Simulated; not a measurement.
# BPN (doublet): the correlation ladder at distance B1–N2 = 3.604 Å, cc-pVDZ

Aim: climb from Hartree-Fock through coupled cluster and multireference methods for BPN (doublet) at one geometry and basis, and see what each rung misses.

Method: cc-pVDZ, core rule «outside noble gas», up to 7 orbitals frozen; program: unnamed code, Gaussian basis.

Plan: UHF; CCSD(T) on ROHF; CCSD(T) on UHF; BCCD(T) on ROHF; CISD; CCSDT(Q) on ROHF; CCSDT(Q) on UHF; CASSCF and MRCISD+Q, 3 electrons in 3 orbitals; CASSCF and NEVPT2, 3 electrons in 3 orbitals; CASSCF and NEVPT2, 9 electrons in 10 orbitals.

24 further runs of the same task are left out: 7 for a known fault of the program, 1 for a mislabelled method, 11 that didn't finish, 5 set aside as unsound or not needed.

## (1) What is computed

The geometry derives from a PBE0/def2-TZVP stationary point (not a proven minimum). One bond is set to the value named and the two fragments are kept rigid.

3 atoms, charge 0, spin multiplicity 2.

Atoms are counted from 1 here; the program's logs count them from 0.

Bond lengths: N2–P3 1.543 Å.

In the tables R marks a restricted open-shell determinant and U an unrestricted one; 'pair' is the active space of 3 electrons in 3 orbitals; 'valence' is the active space of 9 electrons in 10 orbitals; energies count from the table's Hartree-Fock row.

## (2) UHF

Input file in.yaml:

```yaml
crystal:
  periodic: [false, false, false]
  atoms:
    - {symbol: B, position_ang: [0.000000, -0.329846, 2.884419]}
    - {symbol: N, position_ang: [0.000000, 0.239574, -0.674313]}
    - {symbol: P, position_ang: [0.000000, 0.090272, -2.210105]}
basis:
  gaussian: {orbitals: cc-pVDZ}
magnetization: {spin_polarized: true, initial_magnetization: 1}
hamiltonian: {xc: hf}
output: {orbitals: {seedname: orbitals}}
```

On the command line:

```console
$ dft run in.yaml --threads 1 --pin off --events-out ev --progress --plain --max-ram 2393MiB
```

The program printed:

```text
Functional definition: HF
  name "HF"
  cite "Fock, Z. Phys. 61, 126 (1930) doi:10.1007/BF01340294"
  parent pbe
  exchange = exact_x
  correlation = 0
463 factors; integrals over basis functions are off by at most 7.3e-4 eV
mean field evaluation 1: about -11411.0428 eV, gradient 2.7e1 eV
mean field evaluation 2: about -11411.0945 eV, gradient 2.7e1 eV
mean field evaluation 4: about -11414.2846 eV, gradient 1.3e1 eV
mean field evaluation 8: about -11419.6092 eV, gradient 3.2e0 eV
mean field evaluation 16: about -11419.7185 eV, gradient 7.6e-2 eV
mean field evaluation 32: about -11420.3217 eV, gradient 1.2e-5 eV
mean field evaluation 64: about -11420.3233 eV, gradient 5.3e-3 eV
mean field evaluation 96: about -11420.3226 eV, gradient 1.3e-1 eV
mean field evaluation 128: about -11420.2594 eV, gradient 2.3e-1 eV
mean field evaluation 160: about -11420.1866 eV, gradient 1.3e0 eV
mean field evaluation 192: about -11416.5920 eV, gradient 1.5e0 eV
mean field evaluation 224: about -11415.1087 eV, gradient 1.5e1 eV
mean field evaluation 256: about -11419.4964 eV, gradient 2.3e0 eV
mean field evaluation 288: about -11416.3496 eV, gradient 6.5e0 eV
mean field evaluation 320: about -11416.2449 eV, gradient 7.7e0 eV
mean field evaluation 352: about -11420.3215 eV, gradient 2.4e-3 eV
mean field evaluation 384: about -11419.8572 eV, gradient 6.4e0 eV
mean field -11420.32326677 eV, -419.6891390805 hartree, gradient 4.1e-6 eV, S^2 1.702378; 7 other end points of the search recorded, 0 dependent functions left out
reference -11420.32326677 eV, -419.6891390805 hartree; 14, 13 occupied and 32, 33 virtual orbitals, 463 factors
Total energy: -11420.32326677 eV, -419.6891390805 hartree
```

It took 6 s on 1 thread of Arm Neoverse N1, shared host.

From the report: ⟨S²⟩ of the determinant 1.702 (pure doublet: 0.75). The determinant is far from a pure spin state, so its energy mixes those of several spin states (harmless only where they are near-degenerate, as at dissociation).

## (3) CCSD(T) on ROHF

in.yaml: that of step 2 with these lines changed.

```diff
@@ -8,4 +8,4 @@
   gaussian: {orbitals: cc-pVDZ}
-magnetization: {spin_polarized: true, initial_magnetization: 1}
-hamiltonian: {xc: hf}
-output: {orbitals: {seedname: orbitals}}
+magnetization: {spin_polarized: false, initial_magnetization: 1}
+correlation: {method: ccsd_t, electrons: outside_noble_gas}
+output: {forces: true}
```

Launched as before.

The program printed, shortened:

```text
Functional definition: HF
  name "HF"
  cite "Fock, Z. Phys. 61, 126 (1930) doi:10.1007/BF01340294"
  parent pbe
[...]
463 factors; integrals over basis functions are off by at most 7.3e-4 eV
[...]
mean field -11419.63302329 eV, -419.6637731007 hartree, gradient 6.7e-6 eV, S^2 0.750000; 12 other end points of the search recorded, 0 dependent functions left out
[...]
determinant -11419.63302329 eV, -419.6637731007 hartree, with singles and doubles -11429.50183781 eV, -420.0264453448 hartree
determinant -11419.63275069 eV, -419.6637630827 hartree, with singles and doubles -11429.50156721 eV, -420.0264354006 hartree
determinant -11419.50649216 eV, -419.6591231672 hartree, with singles and doubles -11429.38618888 eV, -420.0221953253 hartree
determinant -11419.63302329 eV, -419.6637731007 hartree, with singles and doubles -11429.50134909 eV, -420.0264273849 hartree
[...]
unrestricted determinant -11420.32326677 eV, -419.6891390805 hartree, S^2 1.7024
7 core orbitals not correlated: weight in the atoms' cores, before any rotation towards them, 1.000 or more for the frozen orbitals, at most 0.000 for the correlated occupied ones
reference -11419.63302329 eV, -419.6637731007 hartree; 7, 6 occupied and 32, 33 virtual orbitals, 463 factors
second order -9.26417888 eV of doubles, -0.05986227 eV of singles
cycle   1  -9.86832286 eV  change    2.9e-6 eV  update   3.8e-6
[...]
cycle  17  -9.86832349 eV  change   6.9e-10 eV  update   1.3e-9
perturbative correction -0.49897580 eV, -0.0183370224 hartree
[...]
Total energy: -11430.00032258 eV, -420.0447643225 hartree
Atom 0 at     0.000000    -0.329846     2.884419 Å, force    -0.000000     0.014127    -0.080362 eV/Å
Atom 1 at     0.000000     0.239574    -0.674313 Å, force    -0.000000    -0.120164    -0.980150 eV/Å
Atom 2 at     0.000000     0.090272    -2.210105 Å, force     0.000000     0.106037     1.060512 eV/Å
Dipole moment:     0.000000    -0.036512    -0.559519 e Å
```

Wall time 35 s (1 thread of Arm Neoverse N1, shared host).

From the report: correlation -10.3673 eV; T1 0.020; largest double amplitude 0.13.

## (4) CCSD(T) on UHF

in.yaml: that of step 3 with these lines changed.

```diff
@@ -8,3 +8,3 @@
   gaussian: {orbitals: cc-pVDZ}
-magnetization: {spin_polarized: false, initial_magnetization: 1}
+magnetization: {spin_polarized: true, initial_magnetization: 1}
 correlation: {method: ccsd_t, electrons: outside_noble_gas}
```

Same command.

The program printed, shortened:

```text
Functional definition: HF
  name "HF"
  cite "Fock, Z. Phys. 61, 126 (1930) doi:10.1007/BF01340294"
  parent pbe
[...]
463 factors; integrals over basis functions are off by at most 7.3e-4 eV
[...]
mean field -11420.32326677 eV, -419.6891390805 hartree, gradient 4.1e-6 eV, S^2 1.702378; 47 other end points of the search recorded, 0 dependent functions left out
determinant -11420.32326677 eV, -419.6891390805 hartree, with singles and doubles -11429.45212313 eV, -420.0246183641 hartree
determinant -11420.32286962 eV, -419.6891244858 hartree, with singles and doubles -11429.45186564 eV, -420.0246089016 hartree
determinant -11420.32173120 eV, -419.6890826497 hartree, with singles and doubles -11429.45174513 eV, -420.0246044727 hartree
determinant -11420.32142348 eV, -419.6890713411 hartree, with singles and doubles -11429.45148429 eV, -420.0245948873 hartree
[...]
7 core orbitals not correlated: weight in the atoms' cores, before any rotation towards them, 1.000 or more for the frozen orbitals, at most 0.000 for the correlated occupied ones
reference -11419.72492851 eV, -419.6671505550 hartree; 7, 6 occupied and 32, 33 virtual orbitals, 463 factors
second order -9.23552179 eV of doubles, -0.00000000 eV of singles
cycle   1  -9.77858711 eV  change   -7.4e-6 eV  update   6.6e-5
[...]
cycle   6  -9.77858834 eV  change    2.9e-7 eV  update   1.0e-6
perturbative correction -0.49702716 eV, -0.0182654113 hartree
[...]
Total energy: -11430.00054401 eV, -420.0447724598 hartree
Atom 0 at     0.000000    -0.329846     2.884419 Å, force    -0.000000     0.014692    -0.080191 eV/Å
Atom 1 at     0.000000     0.239574    -0.674313 Å, force     0.000000    -0.122032    -0.979623 eV/Å
Atom 2 at     0.000000     0.090272    -2.210105 Å, force    -0.000000     0.107341     1.059813 eV/Å
Dipole moment:     0.000000    -0.035538    -0.559468 e Å
```

Run time: 62 s. Hardware: 1 thread of Arm Neoverse N1, shared host.

From the report: ⟨S²⟩ of the determinant 0.759 (pure doublet: 0.75); correlation -10.2756 eV; T1 0.018; largest double amplitude 0.14.

## (5) BCCD(T) on ROHF

in.yaml: that of step 4 with these lines changed.

```diff
@@ -8,4 +8,3 @@
   gaussian: {orbitals: cc-pVDZ}
-magnetization: {spin_polarized: true, initial_magnetization: 1}
-correlation: {method: ccsd_t, electrons: outside_noble_gas}
-output: {forces: true}
+magnetization: {spin_polarized: false, initial_magnetization: 1}
+correlation: {method: bccd_t, electrons: outside_noble_gas}
```

Launched as before.

The program printed, shortened:

```text
Functional definition: HF
  name "HF"
  cite "Fock, Z. Phys. 61, 126 (1930) doi:10.1007/BF01340294"
  parent pbe
[...]
463 factors; integrals over basis functions are off by at most 7.3e-4 eV
[...]
mean field -11419.63302329 eV, -419.6637731007 hartree, gradient 6.7e-6 eV, S^2 0.750000; 12 other end points of the search recorded, 0 dependent functions left out
[...]
determinant -11419.63302329 eV, -419.6637731007 hartree, with singles and doubles -11429.50183781 eV, -420.0264453448 hartree
determinant -11419.63275069 eV, -419.6637630827 hartree, with singles and doubles -11429.50156721 eV, -420.0264354006 hartree
determinant -11419.50649216 eV, -419.6591231672 hartree, with singles and doubles -11429.38618888 eV, -420.0221953253 hartree
determinant -11419.63302329 eV, -419.6637731007 hartree, with singles and doubles -11429.50134909 eV, -420.0264273849 hartree
determinant -11419.63275069 eV, -419.6637630827 hartree, with singles and doubles -11429.50107715 eV, -420.0264173913 hartree
determinant -11419.50649216 eV, -419.6591231672 hartree, with singles and doubles -11429.38568364 eV, -420.0221767580 hartree
unrestricted determinant -11420.32326677 eV, -419.6891390805 hartree, S^2 1.7024
7 core orbitals not correlated: weight in the atoms' cores, before any rotation towards them, 1.000 or more for the frozen orbitals, at most 0.000 for the correlated occupied ones
reference -11419.63302329 eV, -419.6637731007 hartree; 7, 6 occupied and 32, 33 virtual orbitals, 463 factors
second order -9.26417888 eV of doubles, -0.05986227 eV of singles
cycle   1  -9.80213216 eV  change    6.6e-2 eV  update   1.1e-2
[...]
cycle   8  -9.82287674 eV  change   -4.7e-6 eV  update   1.6e-5
perturbative correction -0.54595021 eV, -0.0200633001 hartree
Total energy: -11430.00185024 eV, -420.0448204629 hartree
```

Run time: 23 s. Hardware: 1 thread of Arm Neoverse N1, shared host.

From the report: correlation -10.3688 eV; largest double amplitude 0.13.

## (6) CISD

in.yaml: that of step 5 with these lines changed.

```diff
@@ -9,2 +9,2 @@
 magnetization: {spin_polarized: false, initial_magnetization: 1}
-correlation: {method: bccd_t, electrons: outside_noble_gas}
+correlation: {active_space: {ras: {orbitals: [6, 1, 32], electrons: 13, max_holes: 2, max_particles: 2}, fixed_orbitals: true}}
```

Launched as before.

The program printed, shortened:

```text
Functional definition: HF
  name "HF"
  cite "Fock, Z. Phys. 61, 126 (1930) doi:10.1007/BF01340294"
  parent pbe
[...]
463 factors; integrals over basis functions are off by at most 7.3e-4 eV
[...]
mean field -11419.63302329 eV, -419.6637731007 hartree, gradient 6.7e-6 eV, S^2 0.750000; 11 other end points of the search recorded, 0 dependent functions left out
reference -11419.63302329 eV, -419.6637731007 hartree; 14, 13 occupied and 32, 33 virtual orbitals, 463 factors
state -11428.23187204 eV, -419.9797749636 hartree
Total energy: -11428.23187204 eV, -419.9797749636 hartree
```

It took 8 s on 1 thread of Arm Neoverse N1, shared host.

From the report: 50,096 determinants.

## (7) CCSDT(Q) on ROHF

in.yaml: that of step 6 with these lines changed.

```diff
@@ -9,2 +9,2 @@
 magnetization: {spin_polarized: false, initial_magnetization: 1}
-correlation: {active_space: {ras: {orbitals: [6, 1, 32], electrons: 13, max_holes: 2, max_particles: 2}, fixed_orbitals: true}}
+correlation: {method: ccsdt_q, electrons: outside_noble_gas}
```

The command is unchanged.

The program printed, shortened:

```text
Functional definition: HF
  name "HF"
  cite "Fock, Z. Phys. 61, 126 (1930) doi:10.1007/BF01340294"
  parent pbe
[...]
823 factors; integrals over basis functions are off by at most 1.5e-7 eV
[...]
mean field -11419.63312135 eV, -419.6637767044 hartree, gradient 6.7e-6 eV, S^2 0.750000; 12 other end points of the search recorded, 0 dependent functions left out
[...]
determinant -11419.63312135 eV, -419.6637767044 hartree, with singles and doubles -11429.50192686 eV, -420.0264486174 hartree
determinant -11419.63284992 eV, -419.6637667294 hartree, with singles and doubles -11429.50165735 eV, -420.0264387132 hartree
determinant -11419.50659456 eV, -419.6591269306 hartree, with singles and doubles -11429.38628171 eV, -420.0221987366 hartree
determinant -11419.63312135 eV, -419.6637767044 hartree, with singles and doubles -11429.50143815 eV, -420.0264306577 hartree
determinant -11419.63284992 eV, -419.6637667294 hartree, with singles and doubles -11429.50116755 eV, -420.0264207134 hartree
determinant -11419.50659456 eV, -419.6591269306 hartree, with singles and doubles -11429.38577376 eV, -420.0221800699 hartree
unrestricted determinant -11420.32335062 eV, -419.6891421622 hartree, S^2 1.7024
7 core orbitals not correlated: weight in the atoms' cores, before any rotation towards them, 1.000 or more for the frozen orbitals, at most 0.000 for the correlated occupied ones
reference -11419.63312135 eV, -419.6637767044 hartree; 7, 6 occupied and 32, 33 virtual orbitals, 823 factors
second order -9.26418020 eV of doubles, -0.05986217 eV of singles
cycle   1  -9.01109579 eV  change    3.1e-1 eV  update   1.6e-1
[...]
cycle  29  -10.37073791 eV  change   -4.6e-8 eV  update   1.4e-6
perturbative correction -0.08253432 eV, -0.0030330805 hartree
Total energy: -11430.08639359 eV, -420.0479273737 hartree
```

Run time: 1.9 min. Hardware: 1 thread of Arm Neoverse N1, shared host; peak memory 0.62 GiB.

From the report: correlation -10.4533 eV; T1 0.020; largest double amplitude 0.15.

[end of part 1 of 2]
